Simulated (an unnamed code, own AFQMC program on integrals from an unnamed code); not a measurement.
# SiH₃O (doublet): AFQMC on the coupled-cluster ladder at scale of all distances = 2.433, cc-pVDZ, part 2 of 2

unnamed code, Gaussian basis, and an in-house AFQMC program on its integrals; all values are calculated; cc-pVDZ, frozen cores.

**9. Phaseless AFQMC, CISD trial on UHF**

It reads the integrals that the CCSD(T) run on this determinant wrote.

Launch:

```sh
$ afqmc ham --method phaseless --trial cisd --walkers 60 --populations 1 --least-time 40 --time-step 0.005 --steps-per-block 50 --equilibration-blocks 40 --max-blocks 300 --target-error 0.00086 --factor-cut 1e-05 --start spin_pure --seed 3843 --release-times 0.24,0.51,0.99,1.62,2.4 --release-step 0.03 --release-every 4 --taylor-order 6
```

Output:

```text
orbitals 41  electrons 7 6  factors 219 of 450
reference energy -365.14260733 Eh
CCSD correlation -0.18435955 Eh in 72 cycles, weight of the determinant in the CISD state 0.8951
energy of the start -365.295438 Eh
 block  time / (1/Eh)  mean weight  energy / Eh
     1     0.250  1.0029  -365.316693
     2     0.500  0.9986  -365.321524
     3     0.750  0.9995  -365.326782
     4     1.000  0.9995  -365.328450
     5     1.250  1.0010  -365.328070
     6     1.500  0.9992  -365.329181
     7     1.750  0.9993  -365.333498
     8     2.000  0.9973  -365.333042
     9     2.250  0.9991  -365.334333
    10     2.500  1.0013  -365.336933
    11     2.750  1.0013  -365.331682
    16     4.000  0.9998  -365.334642
    21     5.250  1.0004  -365.330957
    26     6.500  1.0012  -365.336580
    31     7.750  0.9993  -365.334100
    36     9.000  0.9999  -365.334413
    41    10.250  1.0004  -365.338082
    46    11.500  0.9856  -365.328222
    51    12.750  0.9991  -365.341351
    56    14.000  1.0012  -365.346938
    61    15.250  0.9986  -365.336646
    66    16.500  1.0005  -365.329617
    71    17.750  1.0036  -365.334243
    76    19.000  1.0011  -365.336881
    81    20.250  1.0020  -365.325460
    86    21.500  0.9996  -365.335670
    91    22.750  0.9973  -365.337285
    96    24.000  0.9992  -365.333019
   101    25.250  1.0014  -365.337647
   106    26.500  1.0011  -365.336189
   111    27.750  1.0009  -365.337099
   116    29.000  1.0009  -365.325917
   121    30.250  1.0004  -365.335542
   126    31.500  0.9956  -365.342665
   131    32.750  1.0022  -365.325868
   136    34.000  0.9986  -365.328974
   141    35.250  1.0055  -365.329029
   146    36.500  1.0008  -365.328081
   151    37.750  1.0013  -365.330114
   156    39.000  1.0017  -365.325863
   161    40.250  0.9975  -365.331901
   166    41.500  0.9970  -365.338466
   171    42.750  0.9999  -365.331223
   176    44.000  1.0035  -365.330208
   181    45.250  0.9979  -365.334272
   186    46.500  1.0051  -365.344109
   191    47.750  0.9990  -365.332543
   196    49.000  0.9946  -365.334045
blocks merged  error / Eh  count
     1  0.000381  160
     2  0.000445  80
     4  0.000506  40
     8  0.000581  20
    16  0.000539  10
released: time / (1/Eh)  energy / Eh  error  mean overlap
  0.24  -365.333785  0.000793  1.0040
  0.51  -365.334393  0.000768  0.9896
  0.99  -365.332683  0.001201  1.0065
  1.62  -365.336663  0.001254  0.9338
  2.40  -365.335933  0.001840  0.9520
energy -365.333658 +/- 0.000581 Eh
```

Hardware: 1 thread of Arm Neoverse V2, shared host.

Energy -9941.2353 ± 0.0158 eV. Caveats: constraint bias not in the error; other amplitudes.

**10. Phaseless AFQMC, single-determinant trial on UHF**

It reads the integrals that the CCSD(T) run on this determinant wrote.

Launch:

```sh
$ afqmc ham --method phaseless --trial hf --walkers 120 --populations 1 --least-time 40 --time-step 0.005 --steps-per-block 20 --equilibration-blocks 160 --max-blocks 600 --target-error 0.00258 --factor-cut 1e-05 --start spin_pure --seed 8356 --taylor-order 6
```

Output:

```text
orbitals 41  electrons 7 6  factors 219 of 450
reference energy -365.14260733 Eh
CCSD correlation -0.18435955 Eh in 72 cycles, weight of the determinant in the CISD state 0.8951
energy of the start -365.150630 Eh
 block  time / (1/Eh)  mean weight  energy / Eh
     1     0.100  1.0013  -365.200369
     2     0.200  1.0021  -365.239960
     3     0.300  1.0000  -365.268798
     4     0.400  1.0015  -365.284510
     5     0.500  1.0015  -365.292681
     6     0.600  1.0039  -365.298783
     7     0.700  0.9992  -365.302446
     8     0.800  1.0008  -365.321456
     9     0.900  1.0014  -365.331716
    10     1.000  1.0020  -365.331654
    15     1.500  1.0001  -365.333489
    29     2.900  1.0023  -365.339278
    43     4.300  0.9994  -365.327222
    57     5.700  1.0012  -365.350253
    71     7.100  1.0021  -365.351281
    85     8.500  1.0020  -365.312273
    99     9.900  0.9988  -365.328047
   113    11.300  0.9990  -365.325066
   127    12.700  1.0003  -365.343070
   141    14.100  1.0041  -365.335180
   155    15.500  1.0012  -365.317076
   169    16.900  1.0009  -365.352766
   183    18.300  0.9996  -365.342998
   197    19.700  0.9964  -365.371767
   211    21.100  1.0004  -365.311048
   225    22.500  1.0015  -365.309190
   239    23.900  0.9998  -365.321652
   253    25.300  1.0003  -365.327094
   267    26.700  0.9994  -365.323021
   281    28.100  1.0031  -365.314023
   295    29.500  1.0009  -365.352727
   309    30.900  1.0018  -365.325155
   323    32.300  1.0002  -365.324922
   337    33.700  0.9975  -365.311603
   351    35.100  0.9994  -365.341510
   365    36.500  0.9970  -365.350106
   379    37.900  0.9973  -365.317607
   393    39.300  1.0010  -365.360917
   407    40.700  0.9985  -365.324557
   421    42.100  0.9998  -365.310099
   435    43.500  0.9969  -365.302243
   449    44.900  1.0001  -365.350415
   463    46.300  1.0034  -365.340462
   477    47.700  0.9985  -365.324180
   491    49.100  0.9993  -365.315218
   505    50.500  1.0021  -365.317197
   519    51.900  1.0012  -365.318322
   533    53.300  0.9911  -365.340120
   547    54.700  0.9980  -365.312352
blocks merged  error / Eh  count
     1  0.000811  400
     2  0.001081  200
     4  0.001380  100
     8  0.001564  50
    16  0.001840  25
    32  0.002146  12
energy -365.331518 +/- 0.001840 Eh
```

Energy -9941.1770 ± 0.0501 eV. Caveats: constraint bias not in the error; other amplitudes.

**11. CCSD(T) on ROHF**

The input, in.yaml:

```yaml
crystal:
  periodic: [false, false, false]
  atoms:
    - {symbol: Si, position_ang: [-0.210756, -0.078528, 1.409040]}
    - {symbol: O, position_ang: [0.215298, 0.242450, -2.575655]}
    - {symbol: H, position_ang: [1.563185, -2.987953, 2.696693]}
    - {symbol: H, position_ang: [1.182379, 2.964819, 2.785536]}
    - {symbol: H, position_ang: [-0.290508, -1.637246, -3.859775]}
basis:
  gaussian: {orbitals: cc-pVDZ}
magnetization: {spin_polarized: false, initial_magnetization: 1}
correlation: {method: ccsd_t, electrons: outside_noble_gas, hamiltonian_folder: ham}
```

Launch:

```sh
$ dft run in.yaml --threads 1 --pin off --events-out ev --progress --plain --max-ram 1382MiB
```

Output:

```text
Functional definition: HF
  name "HF"
  cite "Fock, Z. Phys. 61, 126 (1930) doi:10.1007/BF01340294"
  parent pbe
  exchange = exact_x
  correlation = 0
450 factors; integrals over basis functions are off by at most 7.7e-4 eV
mean field evaluation 1: about -9903.9807 eV, gradient 6.6e1 eV
mean field evaluation 2: about -9903.9860 eV, gradient 6.6e1 eV
mean field evaluation 4: about -9877.8052 eV, gradient 6.6e1 eV
mean field evaluation 8: about -9912.0437 eV, gradient 4.6e1 eV
mean field evaluation 16: about -9925.5427 eV, gradient 6.5e-1 eV
mean field evaluation 32: about -9876.8906 eV, gradient 7.3e1 eV
mean field evaluation 64: about -9916.1354 eV, gradient 3.3e1 eV
mean field evaluation 96: about -9925.1670 eV, gradient 4.3e0 eV
mean field evaluation 128: about -9925.5396 eV, gradient 9.9e-1 eV
mean field evaluation 160: about -9926.6541 eV, gradient 1.1e-3 eV
mean field evaluation 192: about -9925.3527 eV, gradient 1.3e0 eV
mean field evaluation 224: about -9922.5343 eV, gradient 1.2e1 eV
mean field evaluation 256: about -9925.6312 eV, gradient 7.8e0 eV
mean field evaluation 288: about -9926.6009 eV, gradient 4.1e-1 eV
mean field evaluation 320: about -9922.5696 eV, gradient 1.0e1 eV
mean field evaluation 352: about -9926.6443 eV, gradient 1.1e0 eV
mean field evaluation 384: about -9925.5416 eV, gradient 3.5e0 eV
mean field evaluation 416: about -9926.3484 eV, gradient 4.8e0 eV
mean field evaluation 448: about -9922.1922 eV, gradient 2.7e0 eV
mean field evaluation 480: about -9924.0814 eV, gradient 6.1e-1 eV
mean field evaluation 512: about -9924.1155 eV, gradient 1.5e0 eV
mean field evaluation 544: about -9923.5888 eV, gradient 2.5e0 eV
mean field evaluation 576: about -9922.9036 eV, gradient 7.8e0 eV
mean field evaluation 608: about -9924.3032 eV, gradient 3.9e0 eV
mean field evaluation 640: about -9925.0294 eV, gradient 2.8e0 eV
mean field evaluation 672: about -9924.3593 eV, gradient 5.2e0 eV
mean field evaluation 704: about -9922.0503 eV, gradient 1.2e1 eV
mean field evaluation 736: about -9922.2356 eV, gradient 1.1e1 eV
mean field evaluation 768: about -9923.7910 eV, gradient 3.0e0 eV
mean field evaluation 800: about -9922.8797 eV, gradient 8.1e0 eV
mean field evaluation 832: about -9923.1221 eV, gradient 9.6e0 eV
mean field evaluation 864: about -9923.4987 eV, gradient 7.5e0 eV
mean field evaluation 896: about -9923.7418 eV, gradient 3.7e0 eV
mean field evaluation 928: about -9922.6054 eV, gradient 9.8e0 eV
mean field evaluation 960: about -9923.6405 eV, gradient 4.3e0 eV
mean field evaluation 992: about -9926.4482 eV, gradient 2.0e-4 eV
mean field -9926.65406425 eV, -364.7978083335 hartree, gradient 2.5e-6 eV, S^2 0.750000; 27 other end points of the search recorded, 0 dependent functions left out
[... 16 lines left out ...]
determinant -9926.65406425 eV, -364.7978083335 hartree, with singles and doubles -9937.43940284 eV, -365.1941622160 hartree
determinant -9926.52865132 eV, -364.7931994932 hartree, with singles and doubles -9937.30851070 eV, -365.1893520184 hartree
determinant -9926.44821589 eV, -364.7902435457 hartree, with singles and doubles -9937.62634439 eV, -365.2010321912 hartree
determinant -9925.55603782 eV, -364.7574566063 hartree, with singles and doubles -9935.82407873 eV, -365.1348001499 hartree
determinant -9925.53104445 eV, -364.7565381170 hartree, with singles and doubles -9935.51390019 eV, -365.1234012988 hartree
determinant -9924.60200349 eV, -364.7223964912 hartree, with singles and doubles -9936.84748494 eV, -365.1724096343 hartree
determinant -9924.54928888 eV, -364.7204592652 hartree, with singles and doubles -9936.85757301 eV, -365.1727803640 hartree
determinant -9926.65406425 eV, -364.7978083335 hartree, with no singles and doubles
determinant -9926.52865132 eV, -364.7931994932 hartree, with no singles and doubles
determinant -9926.44821589 eV, -364.7902435457 hartree, with no singles and doubles
determinant -9925.55603782 eV, -364.7574566063 hartree, with no singles and doubles
determinant -9925.53104445 eV, -364.7565381170 hartree, with no singles and doubles
unrestricted determinant -9936.03652282 eV, -365.1426073260 hartree, S^2 3.7005
6 core orbitals not correlated: weight in the atoms' cores, before any rotation towards them, 1.000 or more for the frozen orbitals, at most 0.000 for the correlated occupied ones
[... 1 line left out ...]
second order -7.81567865 eV of doubles, -0.00174293 eV of singles
[... 408 lines left out ...]
the amplitudes didn't converge, or were refused; trying again from the screening CCSD amplitudes
[... 386 lines left out ...]
Error: not converged in 300 cycles: update norm 1.795e-4, energy change -1.017e-5 eV, smallest ratio of the change in the update to the step in singles and doubles: 3.9e-2
```

Wall time 2.5 min (1 thread of Arm Neoverse V2, shared host).

The run did not converge; it gives no energy for the table.

This run also writes the integrals to the folder ham.

**12. All levels side by side**

On the UHF determinant, counted from CCSD(T) (a yardstick, not exact):

```csv
level,energy (eV),from CCSD(T) (kJ/mol),statistical error (kJ/mol)
HF,-9936.0365,+490.1,
MP2,-9940.0901,+99.0,
CCSD,-9941.0532,+6.0,
CCSD(T),-9941.1159,0.0,
"Phaseless AFQMC, CISD trial, step 0.005, 60 walkers",-9941.2353,-11.5,1.5
"Phaseless AFQMC, single-determinant trial, step 0.005, 120 walkers",-9941.1770,-5.9,4.8
```

The functionals' totals stand on their own zeros and serve differences with other points: PBE -9951.742 eV; r2SCAN -9956.371 eV; PBE0 -9952.663 eV; B3LYP -9958.824 eV; wB97M-V -9956.273 eV; B2PLYP -9953.038 eV.

**13. What came out**

What follows sums up all 2 parts.

| quantity | value |
| --- | --- |
| Phaseless AFQMC, CISD trial on UHF from CCSD(T) | -11.5 ± 1.5 kJ/mol |
| Phaseless AFQMC, single-determinant trial on UHF from CCSD(T) | -5.9 ± 4.8 kJ/mol |

In words: On UHF the phaseless walk with the CISD trial lies -11.5 kJ/mol from CCSD(T), 8 times its error bar. Error bars are statistical and leave out the constraint, the time step and what remains of the start.
